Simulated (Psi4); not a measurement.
# PBE/def2-TZVPP run of SO2 (SMILES O=S=O)

What is the energy change on altering one bond length of SO2 at PBE/def2-TZVPP? 

The calculation is run with Psi4 1.11.

9 further runs of the same task are left out: 8 that didn't finish, 1 set aside as unsound or not needed.

**Experimental background.**

From NIST CCCBDB, for the gas: dipole moment 1.63 D.

The results are compared with them further down.

### Step 1. The system as given

SO2: 3 atoms, total charge 0, spin state singlet. SMILES: `O=S=O`. The coordinates come from a PBE0-D4/def2-TZVP relaxation.

Bond lengths: O1–S2 1.431 Å, S2–O3 1.431 Å. Angles: O1–S2–O3 118.9°.

### Step 2. Energy and forces at PBE/def2-TZVPP

o2s.inp reads:

```
memory 2.2 GB

molecule m {
  0 1
  O     -0.974420     0.645900    -0.459510
  S      0.269520     0.357380     0.186790
  O      0.704900    -1.003280     0.272720
  units angstrom
  symmetry c1
  no_reorient
  no_com
}

set {
  basis                def2-TZVPP
  puream               true
  e_convergence        1e-09
  d_convergence        1e-08
  scf_type             pk
  dft_radial_points    99
  dft_spherical_points 590
}

gradient('pbe')
```

The run is started by

```bash
$ psi4 o2s.inp o2s.out -n 1
```

o2s.out:

```text
[...]
  Running in c1 symmetry.
[...]
  Nuclear repulsion =  108.393821834018638
[...]
  Multiplicity = 1
[...]
  Nalpha       = 16
  Nbeta        = 16
[...]
    Number of basis functions: 104
[...]
   @RKS iter   1:  -548.09499813647187    3.15897e-01   9.16183e-03 DIIS/ADIIS
[...]
   @RKS iter  11:  -548.40057232627282   -5.68434e-12   5.65090e-09 DIIS
[...]
    Orbital Energies [Eh]
    ---------------------
    Doubly Occupied:
       1A    -88.204654     2A    -18.804419     3A    -18.804397
       4A     -7.813902     5A     -5.835738     6A     -5.833337
       7A     -5.828829     8A     -1.059804     9A     -0.969064
      10A     -0.573175    11A     -0.451955    12A     -0.441385
      13A     -0.439971    14A     -0.342158    15A     -0.316790
      16A     -0.290592
[...]
  @RKS Final Energy:  -548.40057232627282
   => Energetics <=
    Nuclear Repulsion Energy =            108.3938218340186381
    One-Electron Energy =                -971.3319804824870971
    Two-Electron Energy =                 357.1251852471932011
    DFT Exchange-Correlation Energy =     -42.5875989249975504
    Empirical Dispersion Energy =           0.0000000000000000
    VV10 Nonlocal Energy =                  0.0000000000000000
    Total Energy =                       -548.4005723262728225
[...]
 Multipole Moments:
 ------------------------------------------------------------------------------------
     Multipole            Electronic (a.u.)      Nuclear  (a.u.)        Total (a.u.)
 ------------------------------------------------------------------------------------
 L = 1.  Multiply by 2.5417464519 to convert [e a0] to [Debye]
 Dipole X            :         -3.7385565            4.0745519            0.3359954
 Dipole Y            :         -4.9572763            5.4028026            0.4455263
 Dipole Z            :         -2.5909950            2.8238555            0.2328605
 Magnitude           :                                                    0.6046574
[...]
  -Total Gradient:
     Atom            X                  Y                   Z
    ------   -----------------  -----------------  -----------------
       1        0.027499247743    -0.007600996723     0.014151308708
       2       -0.016800318484    -0.022276275553    -0.011643331287
       3       -0.010684204261     0.029896797474    -0.002497772301
[...]
```

Run time: 27 s. Hardware: 1 thread of Intel Xeon at 2.50GHz (Skylake/Cascade Lake), shared host; peak memory 0.85 GiB.

### Step 3. The distorted shape at the same level

o2s.xyz reads:

```xyz
3
O2S
O     -2.467113     0.992116    -1.235052
S      0.269520     0.357380     0.186790
O      0.704900    -1.003280     0.272720
```

run.py reads:

```python
import psi4

psi4.set_memory(2200000000)
psi4.set_num_threads(1)
psi4.set_output_file('run.log', False)

with open('o2s.xyz') as f:
    atoms = ''.join(f.readlines()[2:])
molecule = psi4.geometry('0 1\n' + atoms + 'symmetry c1\nno_reorient\nno_com')

psi4.set_options({
    'basis': 'def2-TZVPP',
    'puream': True,
    'e_convergence': 1e-09,
    'd_convergence': 1e-06,
    'scf_type': 'pk',
    'dft_radial_points': 99,
    'dft_spherical_points': 590,
    'level_shift': 0.3,
    'level_shift_cutoff': 1e-09,
    'maxiter': 150,
})

e, wfn = psi4.gradient('pbe', return_wfn=True)
psi4.oeprop(wfn, 'QUADRUPOLE', 'LOWDIN_CHARGES', 'DIPOLE')
print('gradient / Eh bohr^-1')
print(e.np.round(6))
print(f'energy = {wfn.energy():.10f} Eh')
```

The run is started by

```bash
$ python run.py
```

run.log:

```text
[...]
  Running in c1 symmetry.
[...]
  Nuclear repulsion =   77.224083547218271
[...]
  Multiplicity = 1
[...]
  Nalpha       = 16
  Nbeta        = 16
[...]
    Number of basis functions: 104
[...]
   @RKS iter   1:  -546.64705363180485    1.05705e+00   1.37170e-02 DIIS/ADIIS/SHIFT
[...]
   @RKS iter 101:  -548.12852348651165   -8.38781e-10   8.65027e-07 DIIS/SHIFT
[...]
    Orbital Energies [Eh]
    ---------------------
    Doubly Occupied:
       1A    -88.213209     2A    -18.878722     3A    -18.784815
       4A     -7.830721     5A     -5.850193     6A     -5.848459
       7A     -5.847832     8A     -1.075858     9A     -0.780325
      10A     -0.648952    11A     -0.458791    12A     -0.456834
      13A     -0.454936    14A     -0.260977    15A     -0.249462
      16A     -0.220645
[...]
  @RKS Final Energy:  -548.12852348651165
   => Energetics <=
    Nuclear Repulsion Energy =             77.2240835472182710
    One-Electron Energy =                -908.9588617834257320
    Two-Electron Energy =                 325.8659641739906192
    DFT Exchange-Correlation Energy =     -42.2597094242948259
    Empirical Dispersion Energy =           0.0000000000000000
    VV10 Nonlocal Energy =                  0.0000000000000000
    Total Energy =                       -548.1285234865116536
[...]
  -Total Gradient:
     Atom            X                  Y                   Z
    ------   -----------------  -----------------  -----------------
       1       -0.028517599216     0.007056055640    -0.014767388567
       2        0.045195425171    -0.061969420804     0.017748206413
       3       -0.016654922577     0.054909743718    -0.002968729910
[...]
 Multipole Moments:
 ------------------------------------------------------------------------------------
     Multipole            Electronic (a.u.)      Nuclear  (a.u.)        Total (a.u.)
 ------------------------------------------------------------------------------------
 L = 1.  Multiply by 2.5417464519 to convert [e a0] to [Debye]
 Dipole X            :         19.8995075          -18.4916958            1.4078117
 Dipole Y            :        -10.6307644           10.6368299            0.0060655
 Dipole Z            :          9.6691184           -8.9006403            0.7684782
 Magnitude           :                                                    1.6039106
 L = 2.  Multiply by 1.3450342976 to convert [e a0^2] to [Debye ang]
 Quadrupole XX       :       -214.6797811          192.2322089          -22.4475722
 Quadrupole XY       :         87.4639897          -84.6265869            2.8374029
[...]
```

The script printed:

```text
gradient / Eh bohr^-1
[[-0.028518  0.007056 -0.014767]
 [ 0.045195 -0.061969  0.017748]
 [-0.016655  0.05491  -0.002969]]
energy = -548.1285234865 Eh
```

It took 84 s on 1 thread of Intel Xeon at 2.50GHz (Skylake/Cascade Lake), shared host; peak memory 0.78 GiB.

### Step 4. What came out

At PBE/def2-TZVPP:

| quantity | value |
| --- | --- |
| first shape: total energy | -548.40057 Eh |
| first shape: dipole moment | 1.54 D |
| first shape: HOMO energy | -7.91 eV |
| first shape: LUMO energy | -4.25 eV |
| first shape: HOMO–LUMO gap | 3.65 eV |
| first shape: largest force on an atom | 1.638 eV/Å |
| distorted shape: total energy | -548.12852 Eh |
| distorted shape: dipole moment | 4.08 D |
| distorted shape: HOMO energy | -6.00 eV |
| distorted shape: largest force on an atom | 4.048 eV/Å |
| energy change with the O1–S2 bond stretched from 1.431 to 3.149 Å | 7.403 eV |

One bond (distorted shape) is far stretched, which a spin-restricted single reference describes badly; a broken-symmetry solution may lie lower. With the O1–S2 bond stretched from 1.431 to 3.149 Å the energy rises by 7.40 eV (714 kJ/mol). The first shape isn't relaxed at this level, so the change isn't measured from a minimum. A restricted reference can't describe the breaking bond well at this length. The largest force (first shape) is 1.64 eV/Å: the shape isn't a stationary point for this species at this level. The measured dipole moment is 1.63 D (NIST CCCBDB); the computed value is 0.09 D (6 %) too low.
